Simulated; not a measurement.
## Data sheet: AlRu (DFT)

AlRu:
```
CELL_PARAMETERS angstrom
      2.98258     0.00000     0.00000
      0.00000     2.98258     0.00000
      0.00000     0.00000     2.98258
ATOMIC_POSITIONS crystal
  Al 0.50000 0.50000 0.50000
  Ru 0.00000 0.00000 0.00000
```

Space group Pm-3m (No. 221), CsCl type; conventional cell a = b = c = 2.9826 Å, α = β = γ = 90.00°.

Method: the unnamed program at the r²SCAN level (PAW). Geometry: relaxed at this level of theory. Other levels are named where they apply.

**Cell and energy**

```
Property                                                       Value
-----------------------------------------------------  -------------
Volume per atom                                             13.27 Å³
Density                                                   8.01 g/cm³
Formation energy from the elements (no fitted shifts)  -0.71 eV/atom
```

**Electronic structure**

```
Property                                                                    Result
------------------------------------  --------------------------------------------
Electronic character                                             metallic (no gap)
Density of states at the Fermi level  0.78 states/eV per atom (mean over ±0.08 eV)
```

**Mechanics**

```
Quantity                                                                       Value
--------------------------------------------  --------------------------------------
Bulk modulus (Birch–Murnaghan fit)                                           220 GPa
Pressure derivative B′                                                           4.3
Elastic constants (relaxed ions, GPa)                C11 = 347, C12 = 157, C44 = 136
Mechanical stability                          stable (all eigenvalues of C positive)
Hill bulk and shear moduli                                           221 and 118 GPa
Young's modulus                                                              300 GPa
Poisson's ratio                                                                 0.27
Debye temperature from the elastic constants                                   537 K
```

Measured values beside these (the calculation is for a static lattice, so differences also hold thermal and zero-point effects unless the basis says static lattice):

```tsv
quantity	measured	r²SCAN	basis and source
ΔH_f (eV/atom)	-0.64	-0.71	room temperature; 298 K; as given in Amanda Wang, Ryan Kingsbury, Matthew McDermott et al., Scientific Reports (2021), doi:10.1038/s41598-021-94550-5
```

Symmetry was held in the r²SCAN relaxation. No spin polarisation was allowed. As this level gives no gap, shear constants depend on the k-mesh and smearing (Fermi–Dirac, 0.1 eV here). The references are the lowest solids computed at this level, not always the standard phases. Scalar-relativistic: spin–orbit coupling is off unless named, which matters more the heavier the elements.

Potentials: the later of the program's two PAW sets.
